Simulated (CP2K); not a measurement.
# PBE/DZVP-MOLOPT-SR-GTH (core potential) run of C4H4 (SMILES C#CC=C)

What is the vertical ionisation energy of C4H4 at PBE/DZVP-MOLOPT-SR-GTH (core potential)? 

The results are computed with CP2K 2026.2.

**The experiment to reproduce.**

NIST CCCBDB quotes, for the gas: dipole moment 0.22 D.

The runs below are set against these values where they give the same quantity.

## (1) The molecule

C4H4: 8 atoms, total charge 0, spin state singlet. As SMILES, `C#CC=C`. The coordinates come from a PBE0-D4/def2-TZVP relaxation.

Bond lengths: C1–C2 1.203 Å, C2–C3 1.418 Å, C3–C4 1.332 Å, C1–H5 1.064 Å, C3–H6 1.087 Å, C4–H7 1.083 Å, C4–H8 1.083 Å. Angles: C1–C2–C3 178.4°, C2–C3–C4 124.2°, C2–C1–H5 179.5°, C2–C3–H6 116.0°, C4–C3–H6 119.8°, C3–C4–H7 120.7°, C3–C4–H8 121.4°, H7–C4–H8 117.8°.

## (2) A single-point energy at PBE/DZVP-MOLOPT-SR-GTH (core potential)

The input, calc.inp:

```
&GLOBAL
  PROJECT_NAME calc
  RUN_TYPE ENERGY
  PRINT_LEVEL MEDIUM
&END GLOBAL

&FORCE_EVAL
  METHOD QS
  &DFT
    BASIS_SET_FILE_NAME BASIS_MOLOPT
    POTENTIAL_FILE_NAME GTH_POTENTIALS
    CHARGE 0
    MULTIPLICITY 1
    &QS
      METHOD GPW
      EPS_DEFAULT 1.0E-10
    &END QS
    &MGRID
      CUTOFF 400
      REL_CUTOFF 50
      NGRIDS 4
    &END MGRID
    &POISSON
      PERIODIC NONE
      POISSON_SOLVER MULTIPOLE
    &END POISSON
    &SCF
      SCF_GUESS ATOMIC
      EPS_SCF 1.0E-06
      MAX_SCF 80
      ADDED_MOS 3
      &DIAGONALIZATION
        ALGORITHM STANDARD
      &END DIAGONALIZATION
      &MIXING
        METHOD PULAY_MIXING
        ALPHA 0.3
        NBUFFER 4
      &END MIXING
    &END SCF
    &XC
      &XC_FUNCTIONAL PBE
      &END XC_FUNCTIONAL
    &END XC
    &PRINT
      &MOMENTS
        PERIODIC F
        REFERENCE COM
        MAX_MOMENT 1
      &END MOMENTS
      &MO ON
        ENERGIES T
        OCCUPATION_NUMBERS T
        NDIGITS 6
        &EACH
          QS_SCF 0
        &END EACH
        ADD_LAST NUMERIC
      &END MO
      &HIRSHFELD OFF
      &END HIRSHFELD
    &END PRINT
  &END DFT
  &SUBSYS
    &CELL
      ABC [angstrom] 10.1 11.2 9.4
      PERIODIC NONE
    &END CELL
    &COORD
      C      4.147365     7.029240     4.019715
      C      4.894415     6.285040     4.598955
      C      5.796085     5.439060     5.292985
      C      5.686405     4.112780     5.347985
      H      3.481505     7.680230     3.504675
      H      6.618495     5.934780     5.802365
      H      6.408395     3.519770     5.895325
      H      4.877535     3.591430     4.850445
    &END COORD
    &KIND C
      BASIS_SET DZVP-MOLOPT-SR-GTH-q4
      POTENTIAL GTH-PBE-q4
    &END KIND
    &KIND H
      BASIS_SET DZVP-MOLOPT-SR-GTH-q1
      POTENTIAL GTH-PBE-q1
    &END KIND
  &END SUBSYS
&END FORCE_EVAL
```

Launch:

```console
$ OMP_NUM_THREADS=1 cp2k.psmp -i calc.inp -o calc.out
```

Standard output:

```text
CP2K| version string:                                       CP2K version 2026.2
[...]
 GLOBAL| Method name                                                        CP2K
[...]
 GLOBAL| Run type                                                         ENERGY
[...]
 DFT| Spin restricted Kohn-Sham (RKS) calculation                            RKS
 DFT| Multiplicity                                                             1
[...]
 DFT| Charge                                                                   0
[...]
 FUNCTIONAL| PBE:
 QS| Method:                                                                 GPW
[...]
 QS| Density cutoff [a.u.]:                                                200.0
[...]
 QS| Relative density cutoff [a.u.]:                                        25.0
[...]
                             - Atoms:                                          8
[...]
                             - Spherical basis functions:                     72
[...]
 Number of electrons:                                                         20
[...]
     1 NoMix/Diag. 0.30E+00    1.3     0.91491017       -24.0698758790 -2.41E+01
[...]
    27 Pulay/Diag. 0.30E+00    1.6     0.00000055       -25.0228134697 -2.14E-06
  *** SCF run converged in    27 steps ***
[...]
  Overlap energy of the core charge distribution:               0.00001711131932
  Self energy of the core charge distribution:                -58.98192754253841
  Core Hamiltonian energy:                                     18.58807167189041
  Hartree energy:                                              23.67149098290927
  Exchange-correlation energy:                                 -8.30046569323403
  Total energy:                                               -25.02281346965344
[...]
                     Mulliken Population Analysis
 #  Atom  Element  Kind  Atomic population                           Net charge
       1     C        1          4.016918                             -0.016918
       2     C        1          3.981278                              0.018722
       3     C        1          4.113141                             -0.113141
       4     C        1          4.097250                             -0.097250
       5     H        2          0.976877                              0.023123
       6     H        2          0.933401                              0.066599
       7     H        2          0.940444                              0.059556
       8     H        2          0.940692                              0.059308
 # Total charge                             20.000000                 -0.000000
[...]
  Dipole moment [Debye]
    X=  0.1286444E+00 Y= -0.3041712E+00 Z=  0.1169130E+00  Total=      0.3503401
 ENERGY| Total FORCE_EVAL ( QS ) energy [hartree]            -25.022813469653435
[...]
```

It took 42 s on 1 thread of Arm Neoverse V1, shared host; peak memory 1.1 GiB.

## (3) The doublet cation

The input, mol.inp:

```
&GLOBAL
  PROJECT_NAME mol
  RUN_TYPE ENERGY
  PRINT_LEVEL MEDIUM
&END GLOBAL

&FORCE_EVAL
  METHOD QUICKSTEP
  &DFT
    BASIS_SET_FILE_NAME BASIS_MOLOPT
    POTENTIAL_FILE_NAME GTH_POTENTIALS
    CHARGE 1
    MULTIPLICITY 2
    UKS T
    # Quickstep
    &QS
      METHOD GPW
      EPS_DEFAULT 1.0E-10
    &END QS
    &MGRID
      CUTOFF 400
      REL_CUTOFF 50
      NGRIDS 4
    &END MGRID
    # cluster boundary conditions
    &POISSON
      PERIODIC NONE
      POISSON_SOLVER MULTIPOLE
    &END POISSON
    &SCF
      SCF_GUESS ATOMIC
      EPS_SCF 1.0E-06
      MAX_SCF 30
      &OT
        MINIMIZER DIIS
        PRECONDITIONER FULL_ALL
      &END OT
      &OUTER_SCF
        EPS_SCF 1.0E-06
        MAX_SCF 10
      &END OUTER_SCF
    &END SCF
    &XC
      &XC_FUNCTIONAL PBE
      &END XC_FUNCTIONAL
    &END XC
    &PRINT
      &MOMENTS
        PERIODIC F
        REFERENCE COM
        MAX_MOMENT 1
      &END MOMENTS
      &MO_CUBES
        NLUMO 5
        NHOMO -1
        WRITE_CUBE F
      &END MO_CUBES
      &HIRSHFELD OFF
      &END HIRSHFELD
    &END PRINT
  &END DFT
  &SUBSYS
    # box in angstrom
    &CELL
      ABC 10.1 11.2 9.4
      PERIODIC NONE
    &END CELL
    &COORD
      C     -1.091410     1.580200    -0.894340
      C     -0.344360     0.836000    -0.315100
      C      0.557310    -0.009980     0.378930
      C      0.447630    -1.336260     0.433930
      H     -1.757270     2.231190    -1.409380
      H      1.379720     0.485740     0.888310
      H      1.169620    -1.929270     0.981270
      H     -0.361240    -1.857610    -0.063610
    &END COORD
    &TOPOLOGY
      &CENTER_COORDINATES
      &END CENTER_COORDINATES
    &END TOPOLOGY
    &KIND C
      BASIS_SET DZVP-MOLOPT-SR-GTH-q4
      POTENTIAL GTH-PBE-q4
    &END KIND
    &KIND H
      BASIS_SET DZVP-MOLOPT-SR-GTH-q1
      POTENTIAL GTH-PBE-q1
    &END KIND
  &END SUBSYS
&END FORCE_EVAL
```

Launch:

```console
$ OMP_NUM_THREADS=1 cp2k.psmp -i mol.inp > mol.out 2>&1
```

Standard output (excerpt; [...] marks lines left out):

```text
CP2K| version string:                                       CP2K version 2026.2
[...]
 GLOBAL| Method name                                                        CP2K
[...]
 GLOBAL| Run type                                                         ENERGY
[...]
 DFT| Spin unrestricted (spin-polarized) Kohn-Sham calculation               UKS
 DFT| Multiplicity                                                             2
[...]
 DFT| Charge                                                                   1
[...]
 FUNCTIONAL| PBE:
 QS| Method:                                                                 GPW
[...]
 QS| Density cutoff [a.u.]:                                                200.0
[...]
 QS| Relative density cutoff [a.u.]:                                        25.0
[...]
                             - Atoms:                                          8
[...]
                             - Spherical basis functions:                     72
[...]
 Number of electrons:                                                         10
[...]
     1 OT DIIS     0.15E+00    2.2     0.10631879       -22.2916073433 -2.23E+01
[...]
    13 OT DIIS     0.15E+00    2.5     0.00000087       -24.6821647195 -9.64E-10
  *** SCF run converged in    13 steps ***
[...]
  Overlap energy of the core charge distribution:               0.00001711131932
  Self energy of the core charge distribution:                -58.98192754253841
  Core Hamiltonian energy:                                     18.26447893309742
  Hartree energy:                                              24.00998662519957
  Exchange-correlation energy:                                 -7.97471984652948
  Total energy:                                               -24.68216471945158
[...]
                     Mulliken Population Analysis
 #  Atom  Element  Kind  Atomic population (alpha,beta) Net charge  Spin moment
       1     C        1         2.093360     1.674127     0.232513     0.419233
       2     C        1         1.951392     1.863468     0.185140     0.087924
       3     C        1         2.035298     1.920564     0.044139     0.114734
       4     C        1         2.136935     1.721144     0.141921     0.415791
[...]
  Dipole moment [Debye]
    X= -0.1158972E+00 Y= -0.4997392E+00 Z= -0.3059174E-01  Total=      0.5139136
[...]
 HOMO - LUMO gap [eV] :    1.179718
 ENERGY| Total FORCE_EVAL ( QS ) energy [hartree]            -24.682164719451578
[...]
```

It took 1.8 min on 1 thread of Arm Neoverse V1, shared host; peak memory 1.1 GiB.

## (4) Outcome

At PBE/DZVP-MOLOPT-SR-GTH (core potential):

| quantity | value |
| --- | --- |
| singlet C4H4: total energy | -25.02281 Eh |
| singlet C4H4: dipole moment | 0.35 D |
| singlet C4H4: HOMO energy | -6.00 eV |
| singlet C4H4: LUMO energy | -1.74 eV |
| singlet C4H4: HOMO–LUMO gap | 4.25 eV |
| doublet cation: total energy | -24.68216 Eh |
| doublet cation: HOMO energy (highest over α and β) | -13.69 eV |
| doublet cation: LUMO energy (lowest over α and β) | -12.51 eV |
| doublet cation: ⟨S²⟩ | 0.759 |
| vertical ionisation energy (to the doublet cation) | 9.270 eV |

**Reading.** The vertical ionisation energy comes to 9.27 eV (894 kJ/mol). −ε(HOMO) before ionisation, 6.00 eV, is 3.27 eV below this ionisation energy. At PBE/DZVP-MOLOPT-SR-GTH: The measured dipole moment is 0.22 D (NIST CCCBDB); the computed value is 0.13 D (59 %) too high.
